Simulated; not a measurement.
According to r²SCAN in a plane-wave PAW code, K2S in the anti-fluorite structure (Fm-3m) relaxes to a = 7.406 Å. K has 4 nearest neighbours from 3.21 Å (tetrahedral); S has 8 nearest neighbours from 3.21 Å (cubic). Against the elements it lies at -1.26 eV/atom, with no fitted shifts.

The Kohn–Sham gap is 2.75 eV (indirect). The valence maximum lies at X and the conduction minimum at Γ. The screened hybrid HSE06 puts the gap at 3.31 eV. The electron mass is 0.37 mₑ (isotropic).

An equation-of-state fit gives a bulk modulus of 20.2 GPa. The relaxed-ion elastic constants in GPa are C11 = 35.2, C12 = 12.7, C44 = 9.0. The elastic constants imply a Debye temperature near 240 K. Perturbation theory gives ε∞ = 2.91. Letting the ions move raises it to ε0 = 5.69. Born charges are K +0.97, S -1.93 e. Without the LO–TO term the highest mode at Γ lies at 21.0 meV. Bader charges are K +0.78, S -1.56 e.

Measured, for comparison: a (Å) 7.391 [temperature not stated; as given in Syrotyuk, Shved, Condensed Matter Physics (2015), arXiv:1510.06546] against 7.406; ΔH_f (eV/atom) -1.31 [room temperature; 298 K; as given in Yubo Zhang, Daniil A. Kitchaev, Julia Yang et al., npj Computational Materials (2018), doi:10.1038/s41524-018-0065-z] against -1.26. The calculation is for a static lattice.

The r²SCAN relaxation kept the symmetry of its start; of distortions, only those at the zone centre were tested. The references are the lowest solids computed at this level, not always the standard phases.

Potentials: the later of the program's two PAW sets.
